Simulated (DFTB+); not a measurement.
DFTB+ input (SCC-DFTB): The folder sk holds the Slater-Koster set scc that CP2K ships.

```
Geometry = xyzFormat {
7

C      0.00340085     0.10411341     0.84463058
C     -0.00316901     0.02839917    -0.68472531
H     -0.87168362    -0.45775013     1.22954120
H      0.88597729    -0.45133029     1.22167274
H     -0.00176189    -0.97997600    -1.19312952
H     -0.88238004     0.54379300    -1.10483906
H      0.86845721     0.55018792    -1.11267697
}
Hamiltonian = DFTB {
  SCC = Yes
  SCCTolerance = 1e-8
  MaxSCCIterations = 300
  Charge = -1
  SlaterKosterFiles = Type2FileNames {
    Prefix = "sk/"
    Separator = ""
    Suffix = ".spl"
    LowerCaseTypeName = Yes
  }
  MaxAngularMomentum {
    C = "p"
    H = "s"
  }
  Filling = Fermi { Temperature [K] = 0 }
}
ParserOptions { ParserVersion = 14 }
```

Output:

```
|===============================================================================
|
|  DFTB+ development version
|
|  Copyright (C) 2006 - 2025  DFTB+ developers group
|
|===============================================================================
|
|  When publishing results obtained with DFTB+, please cite the following
|  reference:
|
|    Recent Developments in DFTB+, a Software Package for Efficient Atomistic
|    Quantum Mechanical Simulations, J. Phys. Chem. A 129, 5373−5390 (2025).
|    [https://doi.org/10.1021/acs.jpca.5c01146]
|
|  You should also cite additional publications crediting the parametrization
|  data you use. Please consult the documentation of the SK-files for the
|  references.
|
|===============================================================================

Reading input file 'dftb_in.hsd'
Parser version: 14

--------------------------------------------------------------------------------
Reading SK-files:
./sk/cc.spl
./sk/ch.spl
./sk/hh.spl
Done.

Processed input in HSD format written to 'dftb_pin.hsd'

Starting initialization...
--------------------------------------------------------------------------------
WARNING!
-> Dipole printed for a charged system : origin dependent quantity
Mode:                        Static calculation
Self consistent charges:     Yes
SCC-tolerance:                 0.100000E-07
Max. scc iterations:                    300
Shell resolved Hubbard:      No
Spin polarisation:           No
Nr. of up electrons:             7.000000
Nr. of down electrons:           7.000000
Periodic boundaries:         No
Electronic solver:           Relatively robust
Mixer:                       Broyden mixer
Mixing parameter:                  0.200000
Nr. of chrg. vec. in memory:            300
Max. SCC-cycles:                        300
Electronic temperature:              0.100000E-07 H      0.272114E-06 eV
Initial charges:             Set automatically (system chrg:  -0.100E+01)
Included shells:             C:  s, p
                             H:  s
Extra options:
                             Mulliken analysis

--------------------------------------------------------------------------------

***  Geometry step: 0

 iSCC Total electronic   Diff electronic      SCC error
    1   -0.52476833E+01    0.00000000E+00    0.66607833E+00
    2   -0.52538870E+01   -0.52476833E+01    0.46375566E+00
    3   -0.52598364E+01   -0.62036524E-02    0.90416113E-02
    4   -0.52598390E+01   -0.59494114E-02    0.49137471E-02
    5   -0.52598402E+01   -0.26027791E-05    0.35770730E-03
    6   -0.52598402E+01   -0.11955960E-05    0.29183858E-04
    7   -0.52598402E+01   -0.29438247E-08    0.28293710E-05
    8   -0.52598402E+01   -0.13871571E-10    0.16544698E-06
>> Charges saved for restart in charges.bin
    9   -0.52598402E+01   -0.16697754E-11    0.36592951E-12

Total Energy:                       -5.2308858012 H         -142.3396 eV
Extrapolated to 0K:                 -5.2308858012 H         -142.3396 eV
Total Mermin free energy:           -5.2308858012 H         -142.3396 eV
Force related energy:               -5.2308858012 H         -142.3396 eV

 Fermi distribution function

Calculation with static geometry

********************************************************************************
 iSCC Total electronic   Diff electronic      SCC error
    9   -0.52598402E+01   -0.16697754E-11    0.36592951E-12
********************************************************************************

 Total charge:    -1.00000000

 Atomic gross charges (e)
 Atom           Charge
    1      -0.74579257
    2      -0.05448729
    3      -0.02828217
    4      -0.02828218
    5      -0.06616742
    6      -0.03849419
    7      -0.03849418

Nr. of electrons (up):     14.00000000
Atom populations (up)
 Atom       Population
    1       4.74579257
    2       4.05448729
    3       1.02828217
    4       1.02828218
    5       1.06616742
    6       1.03849419
    7       1.03849418

l-shell populations (up)
 Atom Sh.   l       Population
    1   1   0       1.36992195
    1   2   1       3.37587063
    2   1   0       1.23748146
    2   2   1       2.81700583
    3   1   0       1.02828217
    4   1   0       1.02828218
    5   1   0       1.06616742
    6   1   0       1.03849419
    7   1   0       1.03849418

Orbital populations (up)
 Atom Sh.   l   m       Population  Label
    1   1   0   0       1.36992195  s
    1   2   1  -1       1.60447979  p_y
    1   2   1   0       0.88487988  p_z
    1   2   1   1       0.88651096  p_x
    2   1   0   0       1.23748146  s
    2   2   1  -1       0.89647567  p_y
    2   2   1   0       1.01919768  p_z
    2   2   1   1       0.90133247  p_x
    3   1   0   0       1.02828217  s
    4   1   0   0       1.02828218  s
    5   1   0   0       1.06616742  s
    6   1   0   0       1.03849419  s
    7   1   0   0       1.03849418  s

Fermi level:                         0.3519643410 H            9.5774 eV
Band energy:                        -0.9700855316 H          -26.3974 eV
TS:                                  0.0000000000 H            0.0000 eV
Band free energy (E-TS):            -0.9700855316 H          -26.3974 eV
Extrapolated E(0K):                 -0.9700855316 H          -26.3974 eV
Input / Output electrons (q):     14.0000000000     14.0000000000

Energy H0:                          -5.4363554801 H         -147.9308 eV
Energy SCC:                          0.1765152869 H            4.8032 eV
Total Electronic energy:            -5.2598401932 H         -143.1275 eV
Repulsive energy:                    0.0289543920 H            0.7879 eV
Total energy:                       -5.2308858012 H         -142.3396 eV
Extrapolated to 0:                  -5.2308858012 H         -142.3396 eV
Total Mermin free energy:           -5.2308858012 H         -142.3396 eV
Force related energy:               -5.2308858012 H         -142.3396 eV

Non-constrained calculation

SCC converged

Warning: dipole moment is not defined absolutely!
Dipole moment:   -0.00399750   -0.05811484   -0.94038111 au
Dipole moment:   -0.01016064   -0.14771321   -2.39021055 Debye
```

The dipole moment of an ion depends on the origin.
